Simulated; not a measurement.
# P2 (triplet): correlated methods under varied settings at distance P1–P2 = 2.302 Å

What do other methods and options give for P2 (triplet) at this geometry, and how long do they take?

The runs use an electronic-structure code, Gaussian basis; the settings change from run to run.

33 further runs of the same task are left out: 10 for a known fault of the program, 23 that didn't finish.

## 1. The geometry

The geometry derives from a PBE0/def2-TZVP stationary point (not a proven minimum). One bond is set to the value named and the two fragments are kept rigid.

2 atoms, charge 0, spin multiplicity 3.

Atoms are counted from 1 here; the program's logs count them from 0.

Bond lengths: P1–P2 2.302 Å.

## 2. MRCISD+Q(2,4)/6-31G

The input, in.yaml:

```yaml
crystal:
  periodic: [false, false, false]
  atoms:
    - {symbol: P, position_ang: [0.000000, 0.000000, 0.000000]}
    - {symbol: P, position_ang: [0.000000, 0.000000, 2.302000]}
basis:
  gaussian: {orbitals: 6-31G}
magnetization: {spin_polarized: false, initial_magnetization: 2}
correlation: {method: fic_mrcisd_q, electrons: outside_noble_gas, active_space: {window: {electrons: 2, orbitals: 4}, states: [{multiplicity: 3, weights: [1, 1, 1]}], root: 2}}
```

On the command line:

```
$ dft run in.yaml --threads 1 --pin off --events-out ev --progress --plain --max-ram 2393MiB
```

Log, shortened:

```text
Functional definition: HF
  name "HF"
  cite "Fock, Z. Phys. 61, 126 (1930) doi:10.1007/BF01340294"
  parent pbe
[...]
493 factors; integrals over basis functions are off by at most 3.0e-8 eV
[...]
mean field -18539.24693633 eV, -681.3047585573 hartree, gradient 2.6e-6 eV, S^2 2.000000; 11 other end points of the search recorded, 0 dependent functions left out
reference -18539.24693633 eV, -681.3047585573 hartree; 16, 14 occupied and 10, 12 virtual orbitals, 493 factors
state -18539.21799716 eV, -681.3036950624 hartree
state -18538.54672873 eV, -681.2790264026 hartree
state -18535.75745582 eV, -681.1765225138 hartree
contracted CI cycle   1: correlation 0.00000000 eV, 0.0000000000 hartree, residual 9.98e0 eV
contracted CI cycle   2: correlation -2.77740049 eV, -0.1020675853 hartree, residual 2.34e0 eV
contracted CI cycle   3: correlation -3.04232269 eV, -0.1118032966 hartree, residual 1.13e0 eV
contracted CI cycle   4: correlation -3.14393483 eV, -0.1155374738 hartree, residual 7.54e-1 eV
contracted CI cycle   5: correlation -3.16805156 eV, -0.1164237474 hartree, residual 2.79e-1 eV
contracted CI cycle   6: correlation -3.17148435 eV, -0.1165499001 hartree, residual 1.23e-1 eV
contracted CI cycle   7: correlation -3.17247896 eV, -0.1165864515 hartree, residual 7.00e-2 eV
contracted CI cycle   8: correlation -3.17270247 eV, -0.1165946652 hartree, residual 3.04e-2 eV
[...]
contracted CI cycle   7: correlation -3.60448173 eV, -0.1324622605 hartree, residual 4.23e-1 eV
contracted CI cycle   8: correlation -3.61884013 eV, -0.1329899219 hartree, residual 3.16e-1 eV
contracted CI cycle   9: correlation -3.62339468 eV, -0.1331572983 hartree, residual 1.33e-1 eV
contracted CI cycle  10: correlation -3.62409892 eV, -0.1331831790 hartree, residual 5.24e-2 eV
contracted CI cycle  11: correlation -3.62419957 eV, -0.1331868776 hartree, residual 1.81e-2 eV
contracted CI cycle  12: correlation -3.62421266 eV, -0.1331873588 hartree, residual 6.48e-3 eV
contracted CI cycle  13: correlation -3.62421430 eV, -0.1331874191 hartree, residual 2.91e-3 eV
contracted CI cycle  14: correlation -3.62421468 eV, -0.1331874328 hartree, residual 1.50e-3 eV
contracted CI cycle  15: correlation -3.62421486 eV, -0.1331874396 hartree, residual 1.36e-3 eV
contracted CI cycle  16: correlation -3.62421502 eV, -0.1331874452 hartree, residual 9.80e-4 eV
contracted CI cycle  17: correlation -3.62421506 eV, -0.1331874468 hartree, residual 4.06e-4 eV
contracted CI cycle  18: correlation -3.62421506 eV, -0.1331874470 hartree, residual 2.01e-4 eV
contracted CI cycle  19: correlation -3.62421507 eV, -0.1331874471 hartree, residual 1.28e-4 eV
contracted CI cycle  20: correlation -3.62421507 eV, -0.1331874471 hartree, residual 6.75e-5 eV
contracted CI cycle  21: correlation -3.62421507 eV, -0.1331874471 hartree, residual 3.39e-5 eV
contracted CI cycle  22: correlation -3.62421507 eV, -0.1331874472 hartree, residual 1.85e-5 eV
state -18535.75745582 eV, -681.1765225138 hartree; corrected -18541.62467261 eV, -681.3921387539 hartree
Total energy: -18541.62467261 eV, -681.3921387539 hartree
```

It took 2.2 s on 1 thread of Arm Neoverse V1, shared host.

From the report: 8 determinants; active occupations (of the averaged states) 0.67, 0.67, 0.66, 0.00.

## 3. CISD/cc-pVDZ

The input, in.yaml:

```yaml
crystal:
  periodic: [false, false, false]
  atoms:
    - {symbol: P, position_ang: [0.000000, 0.000000, 0.000000]}
    - {symbol: P, position_ang: [0.000000, 0.000000, 2.302000]}
basis:
  gaussian: {orbitals: cc-pVDZ}
magnetization: {spin_polarized: false, initial_magnetization: 2}
correlation: {active_space: {ras: {orbitals: [4, 2, 20], electrons: 10, max_holes: 2, max_particles: 2}, fixed_orbitals: true}}
output: {forces: true}
```

The command is unchanged.

Log, shortened:

```text
Functional definition: HF
  name "HF"
  cite "Fock, Z. Phys. 61, 126 (1930) doi:10.1007/BF01340294"
  parent pbe
[...]
386 factors; integrals over basis functions are off by at most 1.5e-3 eV
[...]
mean field -18541.29343491 eV, -681.3799659930 hartree, gradient 4.0e-6 eV, S^2 2.000000; 10 other end points of the search recorded, 0 dependent functions left out
reference -18541.29343491 eV, -681.3799659930 hartree; 16, 14 occupied and 20, 22 virtual orbitals, 386 factors
state -18547.11873046 eV, -681.5940416558 hartree
[...]
Total energy: -18547.11873046 eV, -681.5940416558 hartree
Atom 0 at     0.000000     0.000000     0.000000 Å, force    -0.000000     0.000000     2.825737 eV/Å
Atom 1 at     0.000000     0.000000     2.302000 Å, force     0.000000     0.000000    -2.825737 eV/Å
Dipole moment:    -0.000000    -0.000000    -0.000000 e Å
```

It took 2.8 s on 1 thread of Arm Neoverse V1, shared host.

From the report: 8,022 determinants.

## 4. CASSCF(6,5)/6-31G

The input, in.yaml:

```yaml
crystal:
  periodic: [false, false, false]
  atoms:
    - {symbol: P, position_ang: [0.000000, 0.000000, 0.000000]}
    - {symbol: P, position_ang: [0.000000, 0.000000, 2.302000]}
basis:
  gaussian: {orbitals: 6-31G}
magnetization: {spin_polarized: false, initial_magnetization: 2}
correlation: {active_space: {window: {electrons: 6, orbitals: 5}}}
scf: {lower_state_search: full}
```

Same command.

Log, shortened:

```text
Functional definition: HF
  name "HF"
  cite "Fock, Z. Phys. 61, 126 (1930) doi:10.1007/BF01340294"
  parent pbe
[...]
281 factors; integrals over basis functions are off by at most 1.3e-4 eV
[...]
mean field -18539.24679408 eV, -681.3047533297 hartree, gradient 2.5e-6 eV, S^2 2.000000; 16 other end points of the search recorded, 0 dependent functions left out
reference -18539.24679408 eV, -681.3047533297 hartree; 16, 14 occupied and 10, 12 virtual orbitals, 281 factors
state -18541.04037612 eV, -681.3706662540 hartree
Total energy: -18541.04037612 eV, -681.3706662540 hartree
```

Wall time 1.1 s (1 thread of Arm Neoverse V1, shared host).

From the report: 100 determinants; active occupations 2.00, 1.34, 1.34, 0.67, 0.67.

## 5. NEVPT4(SD)(4,3)/6-31G

in.yaml, as its differences from that of step 4:

```diff
@@ -8,3 +8,3 @@
 magnetization: {spin_polarized: false, initial_magnetization: 2}
-correlation: {active_space: {window: {electrons: 6, orbitals: 5}}}
-scf: {lower_state_search: full}
+correlation: {method: fic_nevpt4_sd, electrons: all, active_space: {window: {electrons: 4, orbitals: 3}, states: [{multiplicity: 3, weights: [1, 0.5, 1]}], root: 0}}
+scf: {lower_state_search: off}
```

Same command.

Log, shortened:

```text
Functional definition: HF
  name "HF"
  cite "Fock, Z. Phys. 61, 126 (1930) doi:10.1007/BF01340294"
  parent pbe
[...]
493 factors; integrals over basis functions are off by at most 3.0e-8 eV
[...]
mean field -18538.51285680 eV, -681.2777816322 hartree, gradient 7.9e-7 eV, S^2 2.000000; 0 other end points of the search recorded, 0 dependent functions left out
reference -18538.51285680 eV, -681.2777816322 hartree; 16, 14 occupied and 10, 12 virtual orbitals, 493 factors
state -18539.22588766 eV, -681.3039850330 hartree
state -18538.48721800 eV, -681.2768394236 hartree
state -18535.65103678 eV, -681.1726116862 hartree
state -18539.22588766 eV, -681.3039850330 hartree; corrected -18542.67701626 eV, -681.4308116697 hartree
state -18538.48721800 eV, -681.2768394236 hartree; corrected -18541.99242244 eV, -681.4056533108 hartree
state -18535.65103678 eV, -681.1726116862 hartree; corrected -18540.17438845 eV, -681.3388417940 hartree
Total energy: -18542.67701626 eV, -681.4308116697 hartree
Checks for a lower state left out: stability, starts, cluster_reference, orbital_swaps, neighbouring_geometries, increment
```

It took 0.78 s on 1 thread of Arm Neoverse V1, shared host.

From the report: 2 determinants; active occupations (of the averaged states) 1.40, 1.40, 1.20.

## 6. CCSDT(Q) on ROHF/6-31G

The input, in.yaml:

```yaml
crystal:
  periodic: [false, false, false]
  atoms:
    - {symbol: P, position_ang: [0.000000, 0.000000, 0.000000]}
    - {symbol: P, position_ang: [0.000000, 0.000000, 2.302000]}
basis:
  gaussian: {orbitals: 6-31G}
magnetization: {spin_polarized: false, initial_magnetization: 2}
correlation: {method: ccsdt_q, electrons: valence}
accuracy: high
```

Same command.

Log, shortened:

```text
Functional definition: HF
  name "HF"
  cite "Fock, Z. Phys. 61, 126 (1930) doi:10.1007/BF01340294"
  parent pbe
[...]
498 factors; integrals over basis functions are off by at most 3.2e-9 eV
[...]
mean field -18539.24693633 eV, -681.3047585572 hartree, gradient 1.9e-8 eV, S^2 2.000000; 15 other end points of the search recorded, 0 dependent functions left out
[...]
determinant -18539.24693633 eV, -681.3047585572 hartree, with singles and doubles -18542.68472821 eV, -681.4310950786 hartree
determinant -18538.88381174 eV, -681.2914139747 hartree, with singles and doubles -18541.72960485 eV, -681.3959949425 hartree
determinant -18538.51285680 eV, -681.2777816322 hartree, with singles and doubles -18541.74618299 eV, -681.3966041778 hartree
determinant -18537.46935889 eV, -681.2394337910 hartree, with singles and doubles -18541.30192543 eV, -681.3802780139 hartree
[...]
determinant -18539.18800970 eV, -681.3025930435 hartree, with singles and doubles -18542.67319296 eV, -681.4306711661 hartree
determinant -18539.18800970 eV, -681.3025930435 hartree, with singles and doubles -18542.78031384 eV, -681.4346077857 hartree
unrestricted determinant -18540.08054752 eV, -681.3353932033 hartree, S^2 2.8132
10 core orbitals not correlated: weight in the atoms' cores, before any rotation towards them, 1.000 or more for the frozen orbitals, at most 0.000 for the correlated occupied ones
reference -18539.24693633 eV, -681.3047585572 hartree; 6, 4 occupied and 10, 12 virtual orbitals, 498 factors
second order -2.85836525 eV of doubles, -0.01349067 eV of singles
cycle   1  -3.00229995 eV  change   -1.4e-1 eV  update   8.8e-2
[...]
cycle  38  -3.91012262 eV  change    1.2e-9 eV  update  8.8e-10
perturbative correction -0.06241092 eV, -0.0022935591 hartree
WARN: these amplitudes may be one of several solutions (largest doubles amplitude 0.98, level shift 0.05 eV)
Total energy: -18543.21946988 eV, -681.4507464723 hartree
```

Wall time 7 s (1 thread of Arm Neoverse V1, shared host).

From the report: correlation -3.9725 eV; T1 0.016; largest double amplitude 0.98. The report flags that the cluster equations may have other roots.

## 7. MP2 on ROHF/6-31G

in.yaml, as its differences from that of step 6:

```diff
@@ -8,3 +8,3 @@
 magnetization: {spin_polarized: false, initial_magnetization: 2}
-correlation: {method: ccsdt_q, electrons: valence}
-accuracy: high
+correlation: {method: mp2, electrons: outside_noble_gas}
+output: {forces: true}
```

Same command.

Log, shortened:

```text
Functional definition: HF
  name "HF"
  cite "Fock, Z. Phys. 61, 126 (1930) doi:10.1007/BF01340294"
  parent pbe
[...]
281 factors; integrals over basis functions are off by at most 1.3e-4 eV
[...]
mean field -18539.24679408 eV, -681.3047533297 hartree, gradient 2.4e-6 eV, S^2 2.000000; 11 other end points of the search recorded, 0 dependent functions left out
[...]
unrestricted determinant -18540.08037698 eV, -681.3353869362 hartree, S^2 2.8132
10 core orbitals not correlated: weight in the atoms' cores, before any rotation towards them, 1.000 or more for the frozen orbitals, at most 0.000 for the correlated occupied ones
reference -18539.24679408 eV, -681.3047533297 hartree; 6, 4 occupied and 10, 12 virtual orbitals, 281 factors
second order -2.85832552 eV of doubles, -0.01349044 eV of singles
[...]
Total energy: -18542.11861004 eV, -681.4102906195 hartree
Atom 0 at     0.000000     0.000000     0.000000 Å, force    -0.000000     0.000000     0.350544 eV/Å
Atom 1 at     0.000000     0.000000     2.302000 Å, force     0.000000    -0.000000    -0.350544 eV/Å
Dipole moment:     0.000000    -0.000000    -0.000000 e Å
```

It took 0.75 s on 1 thread of Arm Neoverse V1, shared host.

(Continued in part 2 of 2.)
